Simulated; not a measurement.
Phonon frequencies of one halide, zinc-blende CuI, at X and L

Method: PBE (PAW). References are measured values.

Values in cm⁻¹.

| solid | reference | PBE | error (%) |
|---|---|---|---|
| zinc-blende CuI (L LO) | 145 | 134 | -7.6 |
| zinc-blende CuI (X LA) | 124 | 119 | -4.0 |
| zinc-blende CuI (X TO) | 141 | 133 | -5.7 |
| zinc-blende CuI (L TA) | 45 | 37 | -17.8 |
| zinc-blende CuI (L TO) | 135 | 128 | -5.2 |
| zinc-blende CuI (L LA) | 103 | 104 | +1.0 |
| zinc-blende CuI (X LO) | 144 | 123 | -14.6 |
| zinc-blende CuI (X TA) | 49 | 49 | 0.0 |

Over these 8 values the mean error is -6.7 %, the mean absolute error 7.0 % (median 5.4 %), and the worst case zinc-blende CuI (L TA) at -17.8 %; the value is too low in 6 of 8 cases.

The measured frequencies hold zero-point and thermal motion, which the harmonic calculation at the static cell leaves out.

Spin–orbit coupling is left out, also for the solids with elements from indium on (zinc-blende CuI); its size isn't shown.

Differences are worked out from the printed values.

Each level is taken at its own relaxed cell. The program's density-functional and Hartree–Fock values are scalar-relativistic unless marked +SOC, with PAW data made under PBE.

The program's runs of these crystals have no spin polarisation.

Of the class's solids with a reference value and a result at some level, none was set aside. Solids without a released value at any level aren't counted. Layered and molecular crystals are counted apart.

References as tabulated in arXiv:2305.18931.

The program is a quantum-chemistry and plane-wave code.
